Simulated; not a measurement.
# Si₂H₆ (singlet): B2PLYP, PBE-QIDH, RKS PBE0 over a scan of the distance Si1–H5 along a hydrogen transfer, cc-pVDZ, part 2 of 3

Gaussian basis; cc-pVDZ, all electrons in the functionals, frozen cores in the correlation of double hybrids and RPA.

### 13 PBE-QIDH, 1.538 Å

in.yaml

```yaml
crystal:
  periodic: [false, false, false]
  atoms:
    - {symbol: Si, position_ang: [-1.616756, 0.028327, 0.000000]}
    - {symbol: H, position_ang: [-2.111628, 1.428035, 0.000001]}
    - {symbol: H, position_ang: [-2.111627, -0.671527, 1.212183]}
    - {symbol: H, position_ang: [-2.111628, -0.671527, -1.212182]}
    - {symbol: H, position_ang: [-0.078756, 0.028327, 0.000000]}
    - {symbol: Si, position_ang: [1.682244, 0.028327, 0.000000]}
    - {symbol: H, position_ang: [2.294425, -0.845957, 1.090012]}
    - {symbol: H, position_ang: [2.294424, -0.845957, -1.090013]}
basis:
  gaussian: {orbitals: cc-pVDZ}
magnetization: {spin_polarized: true, initial_magnetization: 0}
hamiltonian: {xc: {name: PBE-QIDH}}
correlation: {electrons: outside_noble_gas}
```

Launch:

```bash
> dft run in.yaml --threads 1 --pin off --events-out ev --progress --plain --max-ram 2393MiB
```

Output, cut to the lines that bear on the results:

```text
Functional definition: PBE-QIDH
  name "PBE-QIDH"
  cite "Brémond, Sancho-García, Pérez-Jiménez & Adamo, J. Chem. Phys. 141, 031101 (2014) doi:10.1063/1.4890314"
  cite "Perdew, Burke & Ernzerhof, Phys. Rev. Lett. 77, 3865 (1996) doi:10.1103/PhysRevLett.77.3865"
[...]
623 factors; integrals over basis functions are off by at most 1.4e-3 eV
[...]
mean field -15835.23438809 eV, -581.9341302551 hartree, gradient 4.2e-6 eV, S^2 0.000000; 2 other end points of the search recorded, 0 dependent functions left out
10 core orbitals not correlated: weight in the atoms' cores, before any rotation towards them, 1.000 or more for the frozen orbitals, at most 0.000 for the correlated occupied ones
reference -15835.23440013 eV, -581.9341306973 hartree; 7, 7 occupied and 49, 49 virtual orbitals, 623 factors
second order -6.83641910 eV of doubles, -0.00000000 eV of singles
Total energy: -15837.51320649 eV, -582.0178752866 hartree
```

Wall time 8 s (1 thread of AMD EPYC 7R43, shared host).

From the report: ⟨S²⟩ of the determinant 0.000 (pure singlet: 0.00).

From 1.485 Å: +0.9 kJ/mol.

### 14 PBE-QIDH, 1.592 Å

in.yaml

```yaml
crystal:
  periodic: [false, false, false]
  atoms:
    - {symbol: Si, position_ang: [-1.617631, 0.028327, 0.000000]}
    - {symbol: H, position_ang: [-2.112503, 1.428035, 0.000001]}
    - {symbol: H, position_ang: [-2.112502, -0.671527, 1.212183]}
    - {symbol: H, position_ang: [-2.112502, -0.671527, -1.212182]}
    - {symbol: H, position_ang: [-0.025631, 0.028327, 0.000000]}
    - {symbol: Si, position_ang: [1.681369, 0.028327, 0.000000]}
    - {symbol: H, position_ang: [2.293550, -0.845957, 1.090012]}
    - {symbol: H, position_ang: [2.293549, -0.845957, -1.090013]}
basis:
  gaussian: {orbitals: cc-pVDZ}
magnetization: {spin_polarized: true, initial_magnetization: 0}
hamiltonian: {xc: {name: PBE-QIDH}}
correlation: {electrons: outside_noble_gas}
```

Launched as before.

Output, cut to the lines that bear on the results:

```text
Functional definition: PBE-QIDH
  name "PBE-QIDH"
  cite "Brémond, Sancho-García, Pérez-Jiménez & Adamo, J. Chem. Phys. 141, 031101 (2014) doi:10.1063/1.4890314"
  cite "Perdew, Burke & Ernzerhof, Phys. Rev. Lett. 77, 3865 (1996) doi:10.1103/PhysRevLett.77.3865"
[...]
623 factors; integrals over basis functions are off by at most 1.3e-3 eV
[...]
mean field -15835.16875423 eV, -581.9317182549 hartree, gradient 4.7e-6 eV, S^2 0.039040; 3 other end points of the search recorded, 0 dependent functions left out
10 core orbitals not correlated: weight in the atoms' cores, before any rotation towards them, 1.000 or more for the frozen orbitals, at most 0.000 for the correlated occupied ones
reference -15835.16876627 eV, -581.9317186974 hartree; 7, 7 occupied and 49, 49 virtual orbitals, 623 factors
second order -6.85604144 eV of doubles, -0.00000000 eV of singles
Total energy: -15837.45411341 eV, -582.0157036560 hartree
```

Wall time 9.5 s (1 thread of AMD EPYC 7R43, shared host).

From the report: ⟨S²⟩ of the determinant 0.039 (pure singlet: 0.00).

From 1.485 Å: +6.6 kJ/mol.

### 15 PBE-QIDH, 1.645 Å

in.yaml

```yaml
crystal:
  periodic: [false, false, false]
  atoms:
    - {symbol: Si, position_ang: [-1.618489, 0.028327, 0.000000]}
    - {symbol: H, position_ang: [-2.113361, 1.428035, 0.000001]}
    - {symbol: H, position_ang: [-2.113360, -0.671527, 1.212183]}
    - {symbol: H, position_ang: [-2.113361, -0.671527, -1.212182]}
    - {symbol: H, position_ang: [0.026511, 0.028327, 0.000000]}
    - {symbol: Si, position_ang: [1.680511, 0.028327, 0.000000]}
    - {symbol: H, position_ang: [2.292692, -0.845957, 1.090012]}
    - {symbol: H, position_ang: [2.292691, -0.845957, -1.090013]}
basis:
  gaussian: {orbitals: cc-pVDZ}
magnetization: {spin_polarized: true, initial_magnetization: 0}
hamiltonian: {xc: {name: PBE-QIDH}}
correlation: {electrons: outside_noble_gas}
```

The command is unchanged.

Output, cut to the lines that bear on the results:

```text
Functional definition: PBE-QIDH
  name "PBE-QIDH"
  cite "Brémond, Sancho-García, Pérez-Jiménez & Adamo, J. Chem. Phys. 141, 031101 (2014) doi:10.1063/1.4890314"
  cite "Perdew, Burke & Ernzerhof, Phys. Rev. Lett. 77, 3865 (1996) doi:10.1103/PhysRevLett.77.3865"
[...]
623 factors; integrals over basis functions are off by at most 1.2e-3 eV
[...]
mean field -15835.07413667 eV, -581.9282411240 hartree, gradient 4.2e-6 eV, S^2 0.136849; 3 other end points of the search recorded, 0 dependent functions left out
10 core orbitals not correlated: weight in the atoms' cores, before any rotation towards them, 1.000 or more for the frozen orbitals, at most 0.000 for the correlated occupied ones
reference -15835.07414878 eV, -581.9282415689 hartree; 7, 7 occupied and 49, 49 virtual orbitals, 623 factors
second order -6.83653218 eV of doubles, -0.00000000 eV of singles
Total energy: -15837.35299284 eV, -582.0119875435 hartree
```

It took 9.5 s on 1 thread of AMD EPYC 7R43, shared host.

From the report: ⟨S²⟩ of the determinant 0.137 (pure singlet: 0.00).

From 1.485 Å: +16.3 kJ/mol.

### 16 PBE-QIDH, 1.699 Å

in.yaml

```yaml
crystal:
  periodic: [false, false, false]
  atoms:
    - {symbol: Si, position_ang: [-1.619364, 0.028327, 0.000000]}
    - {symbol: H, position_ang: [-2.114236, 1.428035, 0.000001]}
    - {symbol: H, position_ang: [-2.114235, -0.671527, 1.212183]}
    - {symbol: H, position_ang: [-2.114236, -0.671527, -1.212182]}
    - {symbol: H, position_ang: [0.079636, 0.028327, 0.000000]}
    - {symbol: Si, position_ang: [1.679636, 0.028327, 0.000000]}
    - {symbol: H, position_ang: [2.291817, -0.845957, 1.090012]}
    - {symbol: H, position_ang: [2.291816, -0.845957, -1.090013]}
basis:
  gaussian: {orbitals: cc-pVDZ}
magnetization: {spin_polarized: true, initial_magnetization: 0}
hamiltonian: {xc: {name: PBE-QIDH}}
correlation: {electrons: outside_noble_gas}
```

Launched as before.

Output, cut to the lines that bear on the results:

```text
Functional definition: PBE-QIDH
  name "PBE-QIDH"
  cite "Brémond, Sancho-García, Pérez-Jiménez & Adamo, J. Chem. Phys. 141, 031101 (2014) doi:10.1063/1.4890314"
  cite "Perdew, Burke & Ernzerhof, Phys. Rev. Lett. 77, 3865 (1996) doi:10.1103/PhysRevLett.77.3865"
[...]
623 factors; integrals over basis functions are off by at most 1.2e-3 eV
[...]
mean field -15834.95793923 eV, -581.9239709465 hartree, gradient 4.2e-6 eV, S^2 0.261046; 4 other end points of the search recorded, 0 dependent functions left out
10 core orbitals not correlated: weight in the atoms' cores, before any rotation towards them, 1.000 or more for the frozen orbitals, at most 0.000 for the correlated occupied ones
reference -15834.95795141 eV, -581.9239713943 hartree; 7, 7 occupied and 49, 49 virtual orbitals, 623 factors
second order -6.79683700 eV of doubles, -0.00000000 eV of singles
Total energy: -15837.22356375 eV, -582.0072311120 hartree
```

Run time: 15 s. Hardware: 1 thread of AMD EPYC 7R43, shared host.

From the report: ⟨S²⟩ of the determinant 0.261 (pure singlet: 0.00).

From 1.485 Å: +28.8 kJ/mol.

### 17 PBE-QIDH, 1.752 Å

in.yaml

```yaml
crystal:
  periodic: [false, false, false]
  atoms:
    - {symbol: Si, position_ang: [-1.620223, 0.028327, 0.000000]}
    - {symbol: H, position_ang: [-2.115095, 1.428035, 0.000001]}
    - {symbol: H, position_ang: [-2.115094, -0.671527, 1.212183]}
    - {symbol: H, position_ang: [-2.115094, -0.671527, -1.212182]}
    - {symbol: H, position_ang: [0.131777, 0.028327, 0.000000]}
    - {symbol: Si, position_ang: [1.678777, 0.028327, 0.000000]}
    - {symbol: H, position_ang: [2.290958, -0.845957, 1.090012]}
    - {symbol: H, position_ang: [2.290957, -0.845957, -1.090013]}
basis:
  gaussian: {orbitals: cc-pVDZ}
magnetization: {spin_polarized: true, initial_magnetization: 0}
hamiltonian: {xc: {name: PBE-QIDH}}
correlation: {electrons: outside_noble_gas}
```

Launched as before.

Output, cut to the lines that bear on the results:

```text
Functional definition: PBE-QIDH
  name "PBE-QIDH"
  cite "Brémond, Sancho-García, Pérez-Jiménez & Adamo, J. Chem. Phys. 141, 031101 (2014) doi:10.1063/1.4890314"
  cite "Perdew, Burke & Ernzerhof, Phys. Rev. Lett. 77, 3865 (1996) doi:10.1103/PhysRevLett.77.3865"
[...]
623 factors; integrals over basis functions are off by at most 1.2e-3 eV
[...]
mean field -15834.83296580 eV, -581.9193782579 hartree, gradient 5.2e-6 eV, S^2 0.394891; 4 other end points of the search recorded, 0 dependent functions left out
10 core orbitals not correlated: weight in the atoms' cores, before any rotation towards them, 1.000 or more for the frozen orbitals, at most 0.000 for the correlated occupied ones
reference -15834.83297809 eV, -581.9193787095 hartree; 7, 7 occupied and 49, 49 virtual orbitals, 623 factors
second order -6.73867047 eV of doubles, -0.00000000 eV of singles
Total energy: -15837.07920158 eV, -582.0019259003 hartree
```

Wall time 11 s (1 thread of AMD EPYC 7R43, shared host).

From the report: ⟨S²⟩ of the determinant 0.395 (pure singlet: 0.00).

From 1.485 Å: +42.7 kJ/mol.

### 18 PBE-QIDH, 1.806 Å

in.yaml

```yaml
crystal:
  periodic: [false, false, false]
  atoms:
    - {symbol: Si, position_ang: [-1.621097, 0.028327, 0.000000]}
    - {symbol: H, position_ang: [-2.115969, 1.428035, 0.000001]}
    - {symbol: H, position_ang: [-2.115968, -0.671527, 1.212183]}
    - {symbol: H, position_ang: [-2.115969, -0.671527, -1.212182]}
    - {symbol: H, position_ang: [0.184903, 0.028327, 0.000000]}
    - {symbol: Si, position_ang: [1.677903, 0.028327, 0.000000]}
    - {symbol: H, position_ang: [2.290083, -0.845957, 1.090012]}
    - {symbol: H, position_ang: [2.290083, -0.845957, -1.090013]}
basis:
  gaussian: {orbitals: cc-pVDZ}
magnetization: {spin_polarized: true, initial_magnetization: 0}
hamiltonian: {xc: {name: PBE-QIDH}}
correlation: {electrons: outside_noble_gas}
```

Launched as before.

Output, cut to the lines that bear on the results:

```text
Functional definition: PBE-QIDH
  name "PBE-QIDH"
  cite "Brémond, Sancho-García, Pérez-Jiménez & Adamo, J. Chem. Phys. 141, 031101 (2014) doi:10.1063/1.4890314"
  cite "Perdew, Burke & Ernzerhof, Phys. Rev. Lett. 77, 3865 (1996) doi:10.1103/PhysRevLett.77.3865"
[...]
622 factors; integrals over basis functions are off by at most 1.3e-3 eV
[...]
mean field -15834.69796627 eV, -581.9144171166 hartree, gradient 6.5e-6 eV, S^2 0.527108; 5 other end points of the search recorded, 0 dependent functions left out
10 core orbitals not correlated: weight in the atoms' cores, before any rotation towards them, 1.000 or more for the frozen orbitals, at most 0.000 for the correlated occupied ones
reference -15834.69797868 eV, -581.9144175726 hartree; 7, 7 occupied and 49, 49 virtual orbitals, 622 factors
second order -6.66386128 eV of doubles, -0.00000000 eV of singles
Total energy: -15836.91926577 eV, -581.9960483676 hartree
```

Run time: 12 s. Hardware: 1 thread of AMD EPYC 7R43, shared host.

From the report: ⟨S²⟩ of the determinant 0.527 (pure singlet: 0.00). The determinant is far from a pure spin state, so its energy mixes those of several spin states (harmless only where they are near-degenerate, as at dissociation).

From 1.485 Å: +58.2 kJ/mol.

### 19 PBE-QIDH, 1.859 Å

in.yaml

```yaml
crystal:
  periodic: [false, false, false]
  atoms:
    - {symbol: Si, position_ang: [-1.621956, 0.028327, 0.000000]}
    - {symbol: H, position_ang: [-2.116828, 1.428035, 0.000001]}
    - {symbol: H, position_ang: [-2.116827, -0.671527, 1.212183]}
    - {symbol: H, position_ang: [-2.116828, -0.671527, -1.212182]}
    - {symbol: H, position_ang: [0.237044, 0.028327, 0.000000]}
    - {symbol: Si, position_ang: [1.677044, 0.028327, 0.000000]}
    - {symbol: H, position_ang: [2.289225, -0.845957, 1.090012]}
    - {symbol: H, position_ang: [2.289224, -0.845957, -1.090013]}
basis:
  gaussian: {orbitals: cc-pVDZ}
magnetization: {spin_polarized: true, initial_magnetization: 0}
hamiltonian: {xc: {name: PBE-QIDH}}
correlation: {electrons: outside_noble_gas}
```

The command is unchanged.

Output, cut to the lines that bear on the results:

```text
Functional definition: PBE-QIDH
  name "PBE-QIDH"
  cite "Brémond, Sancho-García, Pérez-Jiménez & Adamo, J. Chem. Phys. 141, 031101 (2014) doi:10.1063/1.4890314"
  cite "Perdew, Burke & Ernzerhof, Phys. Rev. Lett. 77, 3865 (1996) doi:10.1103/PhysRevLett.77.3865"
[...]
622 factors; integrals over basis functions are off by at most 1.3e-3 eV
[...]
mean field -15834.55309246 eV, -581.9090931024 hartree, gradient 1.6e-6 eV, S^2 0.639570; 5 other end points of the search recorded, 0 dependent functions left out
10 core orbitals not correlated: weight in the atoms' cores, before any rotation towards them, 1.000 or more for the frozen orbitals, at most 0.000 for the correlated occupied ones
reference -15834.55310498 eV, -581.9090935623 hartree; 7, 7 occupied and 49, 49 virtual orbitals, 622 factors
second order -6.58297888 eV of doubles, -0.00000000 eV of singles
Total energy: -15836.74743127 eV, -581.9897335662 hartree
```

Run time: 16 s. Hardware: 1 thread of AMD EPYC 7R43, shared host.

From the report: ⟨S²⟩ of the determinant 0.640 (pure singlet: 0.00). The determinant is far from a pure spin state, so its energy mixes those of several spin states (harmless only where they are near-degenerate, as at dissociation).

From 1.485 Å: +74.7 kJ/mol.

### 20 RKS PBE0, 1.381 Å

in.yaml

```yaml
crystal:
  periodic: [false, false, false]
  atoms:
    - {symbol: Si, position_ang: [-1.614212, 0.028327, 0.000000]}
    - {symbol: H, position_ang: [-2.109084, 1.428035, 0.000001]}
    - {symbol: H, position_ang: [-2.109083, -0.671527, 1.212183]}
    - {symbol: H, position_ang: [-2.109084, -0.671527, -1.212182]}
    - {symbol: H, position_ang: [-0.233212, 0.028327, 0.000000]}
    - {symbol: Si, position_ang: [1.684788, 0.028327, -0.000001]}
    - {symbol: H, position_ang: [2.296968, -0.845957, 1.090012]}
    - {symbol: H, position_ang: [2.296968, -0.845957, -1.090013]}
basis:
  gaussian: {orbitals: cc-pVDZ}
hamiltonian: {xc: {name: PBE0}}
```

Launched as before.

Output, cut to the lines that bear on the results:

```text
Functional definition: PBE0
  name "PBE0"
  cite "Adamo & Barone, J. Chem. Phys. 110, 6158 (1999) doi:10.1063/1.478522"
  cite "Perdew, Burke & Ernzerhof, Phys. Rev. Lett. 77, 3865 (1996) doi:10.1103/PhysRevLett.77.3865"
  parent pbe
[...]
625 factors; integrals over basis functions are off by at most 1.3e-3 eV
[...]
mean field -15842.58904386 eV, -582.2044088695 hartree, gradient 3.1e-5 eV, S^2 0.000000; 0 other end points of the search recorded, 0 dependent functions left out
reference -15842.58907333 eV, -582.2044099523 hartree; 17, 17 occupied and 49, 49 virtual orbitals, 625 factors
Total energy: -15842.58907333 eV, -582.2044099523 hartree
```

It took 1.9 s on 1 thread of AMD EPYC 7R43, shared host.

### 21 RKS PBE0, 1.485 Å

in.yaml

```yaml
crystal:
  periodic: [false, false, false]
  atoms:
    - {symbol: Si, position_ang: [-1.615891, 0.028327, 0.000000]}
    - {symbol: H, position_ang: [-2.110763, 1.428035, 0.000001]}
    - {symbol: H, position_ang: [-2.110762, -0.671527, 1.212183]}
    - {symbol: H, position_ang: [-2.110763, -0.671527, -1.212182]}
    - {symbol: H, position_ang: [-0.131276, 0.028327, 0.000000]}
    - {symbol: Si, position_ang: [1.683109, 0.028327, -0.000001]}
    - {symbol: H, position_ang: [2.295290, -0.845957, 1.090012]}
    - {symbol: H, position_ang: [2.295289, -0.845957, -1.090013]}
basis:
  gaussian: {orbitals: cc-pVDZ}
hamiltonian: {xc: {name: PBE0}}
```

Launched as before.

Output, cut to the lines that bear on the results:

```text
Functional definition: PBE0
  name "PBE0"
  cite "Adamo & Barone, J. Chem. Phys. 110, 6158 (1999) doi:10.1063/1.478522"
  cite "Perdew, Burke & Ernzerhof, Phys. Rev. Lett. 77, 3865 (1996) doi:10.1103/PhysRevLett.77.3865"
  parent pbe
[...]
623 factors; integrals over basis functions are off by at most 1.4e-3 eV
[...]
mean field -15842.76319108 eV, -582.2108086615 hartree, gradient 3.5e-5 eV, S^2 0.000000; 0 other end points of the search recorded, 0 dependent functions left out
reference -15842.76322044 eV, -582.2108097406 hartree; 17, 17 occupied and 49, 49 virtual orbitals, 623 factors
Total energy: -15842.76322044 eV, -582.2108097406 hartree
```

It took 1.9 s on 1 thread of AMD EPYC 7R43, shared host.

### 22 RKS PBE0, 1.538 Å

in.yaml

```yaml
crystal:
  periodic: [false, false, false]
  atoms:
    - {symbol: Si, position_ang: [-1.616756, 0.028327, 0.000000]}
    - {symbol: H, position_ang: [-2.111628, 1.428035, 0.000001]}
    - {symbol: H, position_ang: [-2.111627, -0.671527, 1.212183]}
    - {symbol: H, position_ang: [-2.111628, -0.671527, -1.212182]}
    - {symbol: H, position_ang: [-0.078756, 0.028327, 0.000000]}
    - {symbol: Si, position_ang: [1.682244, 0.028327, 0.000000]}
    - {symbol: H, position_ang: [2.294425, -0.845957, 1.090012]}
    - {symbol: H, position_ang: [2.294424, -0.845957, -1.090013]}
basis:
  gaussian: {orbitals: cc-pVDZ}
hamiltonian: {xc: {name: PBE0}}
```

The command is unchanged.

Output, cut to the lines that bear on the results:

```text
Functional definition: PBE0
  name "PBE0"
  cite "Adamo & Barone, J. Chem. Phys. 110, 6158 (1999) doi:10.1063/1.478522"
  cite "Perdew, Burke & Ernzerhof, Phys. Rev. Lett. 77, 3865 (1996) doi:10.1103/PhysRevLett.77.3865"
  parent pbe
[...]
623 factors; integrals over basis functions are off by at most 1.4e-3 eV
[...]
mean field -15842.77443651 eV, -582.2112219236 hartree, gradient 4.0e-5 eV, S^2 0.000000; 0 other end points of the search recorded, 0 dependent functions left out
reference -15842.77446583 eV, -582.2112230011 hartree; 17, 17 occupied and 49, 49 virtual orbitals, 623 factors
Total energy: -15842.77446583 eV, -582.2112230011 hartree
```

Run time: 3.3 s. Hardware: 1 thread of AMD EPYC 7R43, shared host.

From 1.485 Å: -1.1 kJ/mol.

### 23 RKS PBE0, 1.592 Å

in.yaml

```yaml
crystal:
  periodic: [false, false, false]
  atoms:
    - {symbol: Si, position_ang: [-1.617631, 0.028327, 0.000000]}
    - {symbol: H, position_ang: [-2.112503, 1.428035, 0.000001]}
    - {symbol: H, position_ang: [-2.112502, -0.671527, 1.212183]}
    - {symbol: H, position_ang: [-2.112502, -0.671527, -1.212182]}
    - {symbol: H, position_ang: [-0.025631, 0.028327, 0.000000]}
    - {symbol: Si, position_ang: [1.681369, 0.028327, 0.000000]}
    - {symbol: H, position_ang: [2.293550, -0.845957, 1.090012]}
    - {symbol: H, position_ang: [2.293549, -0.845957, -1.090013]}
basis:
  gaussian: {orbitals: cc-pVDZ}
hamiltonian: {xc: {name: PBE0}}
```

The command is unchanged.

Output, cut to the lines that bear on the results:

```text
Functional definition: PBE0
  name "PBE0"
  cite "Adamo & Barone, J. Chem. Phys. 110, 6158 (1999) doi:10.1063/1.478522"
  cite "Perdew, Burke & Ernzerhof, Phys. Rev. Lett. 77, 3865 (1996) doi:10.1103/PhysRevLett.77.3865"
  parent pbe
[...]
623 factors; integrals over basis functions are off by at most 1.3e-3 eV
[...]
mean field -15842.74462648 eV, -582.2101264251 hartree, gradient 4.5e-5 eV, S^2 0.000000; 0 other end points of the search recorded, 0 dependent functions left out
reference -15842.74465577 eV, -582.2101275014 hartree; 17, 17 occupied and 49, 49 virtual orbitals, 623 factors
Total energy: -15842.74465577 eV, -582.2101275014 hartree
```

It took 3 s on 1 thread of AMD EPYC 7R43, shared host.

From 1.485 Å: +1.8 kJ/mol.

### 24 RKS PBE0, 1.645 Å

in.yaml

```yaml
crystal:
  periodic: [false, false, false]
  atoms:
    - {symbol: Si, position_ang: [-1.618489, 0.028327, 0.000000]}
    - {symbol: H, position_ang: [-2.113361, 1.428035, 0.000001]}
    - {symbol: H, position_ang: [-2.113360, -0.671527, 1.212183]}
    - {symbol: H, position_ang: [-2.113361, -0.671527, -1.212182]}
    - {symbol: H, position_ang: [0.026511, 0.028327, 0.000000]}
    - {symbol: Si, position_ang: [1.680511, 0.028327, 0.000000]}
    - {symbol: H, position_ang: [2.292692, -0.845957, 1.090012]}
    - {symbol: H, position_ang: [2.292691, -0.845957, -1.090013]}
basis:
  gaussian: {orbitals: cc-pVDZ}
hamiltonian: {xc: {name: PBE0}}
```

Launched as before.

Output, cut to the lines that bear on the results:

```text
Functional definition: PBE0
  name "PBE0"
  cite "Adamo & Barone, J. Chem. Phys. 110, 6158 (1999) doi:10.1063/1.478522"
  cite "Perdew, Burke & Ernzerhof, Phys. Rev. Lett. 77, 3865 (1996) doi:10.1103/PhysRevLett.77.3865"
  parent pbe
[...]
623 factors; integrals over basis functions are off by at most 1.2e-3 eV
[...]
mean field -15842.68108578 eV, -582.2077913475 hartree, gradient 1.3e-5 eV, S^2 0.000000; 0 other end points of the search recorded, 0 dependent functions left out
reference -15842.68111505 eV, -582.2077924230 hartree; 17, 17 occupied and 49, 49 virtual orbitals, 623 factors
Total energy: -15842.68111505 eV, -582.2077924230 hartree
```

Run time: 2.4 s. Hardware: 1 thread of AMD EPYC 7R43, shared host.

From 1.485 Å: +7.9 kJ/mol.

(Part 2 of 3 ends here.)
